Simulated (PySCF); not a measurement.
**C₅H₁₀O: NMR shifts**

Wanted: the NMR shifts of C₅H₁₀O (`CC(=O)C(C)C`), by calculation.

Programs: PySCF 2.14.0, with density-fitted response routines of our own. Each step states its level of theory. These are calculated values for one molecule in the gas phase, unless marked as measured. Atoms count from 0, in the outputs and in this text.

## Step 1: Starting geometry

16 atoms, charge 0, multiplicity 1; geometry from: GFN2-xTB.

Bonds of the start (Å): C0–C1 1.51, C1–O2 1.20, C1–C3 1.52, C3–C4 1.53, C3–C5 1.53, C0–H6 1.09, C0–H7 1.09, C0–H8 1.09, C3–H9 1.09, C4–H10 1.09, C4–H11 1.09, C4–H12 1.09, C5–H13 1.09, C5–H14 1.09, C5–H15 1.09.

## Step 2: Shielding tensors: PBE0/pcSseg-1

What the job is given:

```
{"job": {"kind": "nmr", "xc": "PBE0", "basis": "pcSseg-1"}, "charge": 0, "multiplicity": 1}
C      2.096470     0.305378     0.350881
C      0.937710    -0.380420    -0.328857
O      1.079911    -1.111857    -1.274381
C     -0.427469    -0.057843     0.264198
C     -1.372752    -1.247104     0.120544
C     -0.979160     1.159735    -0.486983
H      2.993987     0.226279    -0.257002
H      2.274084    -0.182950     1.308216
H      1.865702     1.349960     0.543456
H     -0.308277     0.200357     1.321099
H     -1.427809    -1.548762    -0.922427
H     -2.369842    -0.983648     0.465073
H     -1.012716    -2.092941     0.702110
H     -1.090447     0.924447    -1.542972
H     -1.953271     1.433242    -0.087792
H     -0.313720     2.015073    -0.391333
```

Level: GIAO PBE0/pcSseg-1 NMR shielding, non-relativistic, gas phase.

Predict these results of the whole session: 13C shifts against TMS (PBE0/pcSseg-1, means over atoms taken as alike); 1H shifts against TMS (PBE0/pcSseg-1, means over atoms taken as alike); 17O shifts against H2O (PBE0/pcSseg-1).

As calculated:

| quantity | value |
| --- | --- |
| 13C shifts against TMS (PBE0/pcSseg-1, means over atoms taken as alike) | 217.2, 43.9, 31.5, 20.8 ppm |
| 1H shifts against TMS (PBE0/pcSseg-1, means over atoms taken as alike) | 2.48, 2.17, 1.08 ppm |
| 17O shifts against H2O (PBE0/pcSseg-1) | 652.6 ppm |
| measured, and computed on the same scale | C3 δ 41.6, 43.9; C4 δ 18.2, 20.8; H9 δ 2.58, 2.48; H10 δ 1.11, 1.08 ppm |

**Reading.** C1 (ketone carbonyl carbon) lies farthest downfield among carbon, at 217.2 ppm; the double bond to the heteroatom, with no lone-pair donor beside it, deshields it most. The most deshielded hydrogen is H9 (hydrogen on an sp3 CH α to a carbonyl), at 2.48 ppm: α to C=O. At PBE0/pcSseg-1: The widest tensor belongs to O2: span 1269 ppm, with a paramagnetic part of -718 ppm. Against the measured 13C shifts the unscaled results are off by 2.4 ppm on average (signed mean +2.4, 2 signals). Against the measured 1H shifts the unscaled results are off by 0.07 ppm on average (signed mean -0.07, 2 signals). Vibration, temperature and solvent are missing from the calculation, and it holds one conformer, so part of the miss against the measured shifts is not the functional's.

**Sources of the measured values.**

From Pretsch, Buehlmann, Badertscher, Structure Determination of Organic Compounds, 4th ed. (2009), for a solution: 13C shift of C3 against TMS 41.6 ppm; 13C shift of C4, C5 against TMS 18.2 ppm; 1H shift of H9 against TMS 2.58 ppm; 1H shift of H10, H11, H12, H13, H14, H15 against TMS 1.11 ppm.

Cost: the PBE0/pcSseg-1 NMR shielding run behind this (16 atoms in its input) took 14 s on one thread (processor not recorded).
